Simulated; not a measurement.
**BH3Cl (doublet): one geometry, many settings at distance Cl1–H2 along a hydrogen transfer = 1.503 Å**

Aim: run BH3Cl (doublet) at one geometry under a spread of methods and options, and see what each costs and gives.

Computed with an electronic-structure code, Gaussian basis. Level: the settings change from run to run.

15 further runs of the same task are left out: 9 for a known fault of the program, 4 that didn't finish, 2 set aside as unsound or not needed.

### Step 1. What is computed

The geometry derives from fragments relaxed apart (PBE0/def2-TZVP) and kept rigid, so it is no stationary point. A hydrogen atom is moved between rigid fragments.

5 atoms, charge 0, spin multiplicity 2.

Atoms are counted from 1 here; the program's logs count them from 0.

Bond lengths: Cl1–H2 1.503 Å, H2–B3 1.260 Å, B3–H4 1.191 Å, B3–H5 1.191 Å. Angles: Cl1–H2–B3 180.0°, H2–B3–H4 115.3°, H2–B3–H5 115.3°, H4–B3–H5 129.4°.

### Step 2. HF/cc-pVDZ

The input, in.yaml:

```yaml
crystal:
  periodic: [false, false, false]
  atoms:
    - {symbol: Cl, position_ang: [-0.770613, 0.000000, 0.000000]}
    - {symbol: H, position_ang: [0.732387, 0.000000, 0.000000]}
    - {symbol: B, position_ang: [1.992387, 0.000000, 0.000000]}
    - {symbol: H, position_ang: [2.501460, 0.000000, 1.077008]}
    - {symbol: H, position_ang: [2.501460, 0.000000, -1.077008]}
basis:
  gaussian: {orbitals: cc-pVDZ}
magnetization: {spin_polarized: true, initial_magnetization: 1}
hamiltonian: {xc: hf}
scf: {lower_state_search: off}
output: {orbitals: {seedname: orbitals}}
```

On the command line:

```
> dft run in.yaml --threads 1 --pin off --events-out ev --progress --plain --max-ram 2393MiB
```

The log of the run:

```text
Functional definition: HF
  name "HF"
  cite "Fock, Z. Phys. 61, 126 (1930) doi:10.1007/BF01340294"
  parent pbe
  exchange = exact_x
  correlation = 0
these checks for a lower state are left out or cut short: stability, starts, cluster_reference, orbital_swaps, neighbouring_geometries, increment
455 factors; integrals over basis functions are off by at most 1.3e-3 eV
mean field evaluation 1: about -13218.7578 eV, gradient 1.1e1 eV
mean field evaluation 2: about -13218.7819 eV, gradient 1.1e1 eV
mean field evaluation 4: about -13220.0303 eV, gradient 1.8e0 eV
mean field evaluation 8: about -13220.1017 eV, gradient 1.1e-1 eV
mean field -13220.10210463 eV, -485.8297914382 hartree, gradient 2.9e-6 eV, S^2 0.770077; 0 other end points of the search recorded, 0 dependent functions left out
reference -13220.10210463 eV, -485.8297914382 hartree; 13, 12 occupied and 34, 35 virtual orbitals, 455 factors
Total energy: -13220.10210463 eV, -485.8297914382 hartree
Checks for a lower state left out: stability, starts, cluster_reference, orbital_swaps, neighbouring_geometries, increment
```

Wall time 0.27 s (1 thread of Arm Neoverse V1, shared host).

From the report: ⟨S²⟩ of the determinant 0.770 (pure doublet: 0.75).

### Step 3. MP2 on ROHF/6-31G

in.yaml, as its differences from that of step 2:

```diff
@@ -9,6 +9,4 @@
 basis:
-  gaussian: {orbitals: cc-pVDZ}
-magnetization: {spin_polarized: true, initial_magnetization: 1}
-hamiltonian: {xc: hf}
-scf: {lower_state_search: off}
-output: {orbitals: {seedname: orbitals}}
+  gaussian: {orbitals: 6-31G}
+magnetization: {spin_polarized: false, initial_magnetization: 1}
+correlation: {method: mp2, electrons: outside_noble_gas}
```

Same command.

The log of the run:

```text
Functional definition: HF
  name "HF"
  cite "Fock, Z. Phys. 61, 126 (1930) doi:10.1007/BF01340294"
  parent pbe
  exchange = exact_x
  correlation = 0
362 factors; integrals over basis functions are off by at most 2.6e-4 eV
mean field evaluation 1: about -13217.2523 eV, gradient 1.4e1 eV
mean field evaluation 2: about -13217.2508 eV, gradient 1.4e1 eV
mean field evaluation 4: about -13218.5668 eV, gradient 1.5e0 eV
mean field evaluation 8: about -13218.6167 eV, gradient 1.0e-1 eV
mean field -13218.61692741 eV, -485.7752121819 hartree, gradient 2.2e-6 eV, S^2 0.750000; 0 other end points of the search recorded, 0 dependent functions left out
mean field evaluation 16: about -13218.5022 eV, gradient 4.4e0 eV
6 core orbitals not correlated: weight in the atoms' cores, before any rotation towards them, 1.000 or more for the frozen orbitals, at most 0.000 for the correlated occupied ones
reference -13218.61692741 eV, -485.7752121819 hartree; 7, 6 occupied and 15, 16 virtual orbitals, 362 factors
second order -2.55318462 eV of doubles, -0.08011179 eV of singles
Total energy: -13221.25022382 eV, -485.8719840403 hartree
```

It took 0.24 s on 1 thread of Arm Neoverse V1, shared host.

### Step 4. CCSD(T) on UHF/cc-pVDZ

in.yaml, as its differences from that of step 3:

```diff
@@ -9,4 +9,5 @@
 basis:
-  gaussian: {orbitals: 6-31G}
-magnetization: {spin_polarized: false, initial_magnetization: 1}
-correlation: {method: mp2, electrons: outside_noble_gas}
+  gaussian: {orbitals: cc-pVDZ, fitting: {mean_field: def2-universal-jkfit}}
+magnetization: {spin_polarized: true, initial_magnetization: 1}
+correlation: {method: ccsd_t, electrons: outside_noble_gas}
+scf: {lower_state_search: full}
```

Same command.

The log of the run, shortened:

```text
Functional definition: HF
  name "HF"
  cite "Fock, Z. Phys. 61, 126 (1930) doi:10.1007/BF01340294"
  parent pbe
[...]
257 factors; integrals over basis functions are off by at most 2.6e-1 eV
[...]
mean field -13220.10149837 eV, -485.8297691583 hartree, gradient 2.2e-6 eV, S^2 0.770077; 7 other end points of the search recorded, 0 dependent functions left out
determinant -13220.10149837 eV, -485.8297691583 hartree, with singles and doubles -13227.15456140 eV, -486.0889644439 hartree
determinant -13217.69461438 eV, -485.7413178033 hartree, with singles and doubles -13224.68598296 eV, -485.9982458598 hartree
determinant -13217.65173274 eV, -485.7397419321 hartree, with singles and doubles -13224.64130374 eV, -485.9966039287 hartree
determinant -13217.14179993 eV, -485.7210022468 hartree, with singles and doubles -13224.68690251 eV, -485.9982796523 hartree
6 core orbitals not correlated: weight in the atoms' cores, before any rotation towards them, 1.000 or more for the frozen orbitals, at most 0.000 for the correlated occupied ones
reference -13220.10149837 eV, -485.8297691583 hartree; 7, 6 occupied and 34, 35 virtual orbitals, 257 factors
second order -6.04006703 eV of doubles, -0.00000000 eV of singles
cycle   1  -7.05307468 eV  change   -1.2e-5 eV  update   6.3e-4
[...]
cycle   7  -7.05317989 eV  change   -3.0e-6 eV  update   1.2e-6
perturbative correction -0.12699215 eV, -0.0046668755 hartree
Total energy: -13227.28167041 eV, -486.0936356140 hartree
```

It took 2.9 s on 1 thread of Arm Neoverse V1, shared host.

From the report: ⟨S²⟩ of the determinant 0.770 (pure doublet: 0.75); correlation -7.1802 eV; T1 0.012; largest double amplitude 0.04.

### Step 5. CISD/cc-pVDZ

The input, in.yaml:

```yaml
crystal:
  periodic: [false, false, false]
  atoms:
    - {symbol: Cl, position_ang: [-0.770613, 0.000000, 0.000000]}
    - {symbol: H, position_ang: [0.732387, 0.000000, 0.000000]}
    - {symbol: B, position_ang: [1.992387, 0.000000, 0.000000]}
    - {symbol: H, position_ang: [2.501460, 0.000000, 1.077008]}
    - {symbol: H, position_ang: [2.501460, 0.000000, -1.077008]}
basis:
  gaussian: {orbitals: cc-pVDZ}
magnetization: {spin_polarized: false, initial_magnetization: 1}
correlation: {active_space: {ras: {orbitals: [6, 1, 34], electrons: 13, max_holes: 2, max_particles: 2}, fixed_orbitals: true}}
accuracy: high
scf: {lower_state_search: off}
```

Launched as before.

The log of the run, shortened:

```text
Functional definition: HF
  name "HF"
  cite "Fock, Z. Phys. 61, 126 (1930) doi:10.1007/BF01340294"
  parent pbe
[...]
999 factors; integrals over basis functions are off by at most 4.0e-9 eV
[...]
mean field -13219.89426159 eV, -485.8221533472 hartree, gradient 1.9e-8 eV, S^2 0.750000; 0 other end points of the search recorded, 0 dependent functions left out
reference -13219.89426159 eV, -485.8221533472 hartree; 13, 12 occupied and 34, 35 virtual orbitals, 999 factors
state -13226.59108508 eV, -486.0682570711 hartree
Total energy: -13226.59108508 eV, -486.0682570711 hartree
Checks for a lower state left out: stability, starts, cluster_reference, orbital_swaps, neighbouring_geometries, increment
```

Run time: 4 s. Hardware: 1 thread of Arm Neoverse V1, shared host.

From the report: 29,323 determinants.

### Step 6. The runs in one table

Where basis and cores are those of an earlier UCCSDT(Q)/cc-pVDZ run (-13227.3147 eV), and the state is the same kind, the miss against it is given.

| level | correlated | functions | energy (eV) | from UCCSDT(Q) (meV) | time |
| --- | --- | --- | --- | --- | --- |
| HF/cc-pVDZ |  | 47 | -13220.1021 | 7212.6 | 0.27 s |
| MP2 on ROHF/6-31G | outside noble gas | 28 | -13221.2502 |  | 0.24 s |
| CCSD(T) on UHF/cc-pVDZ | outside noble gas | 47 | -13227.2817 | 33.0 | 2.9 s |
| CISD/cc-pVDZ | outside noble gas | 47 | -13226.5911 | 723.6 | 4 s |

### Step 7. Results

| quantity | value |
| --- | --- |
| runs | 4 |
| quickest | MP2 on ROHF/6-31G, 0.24 s |
| slowest | CISD/cc-pVDZ, 4 s |

Total energies in different bases, with other cores or another treatment of relativity can't be set against each other. CISD/cc-pVDZ took 17 times as long as MP2 on ROHF/6-31G; the jobs differ in more than the method. Among the correlated runs with a miss given, it spans +33 to +724 meV. Hartree-Fock, CASSCF and CASCI lack dynamic correlation by design.
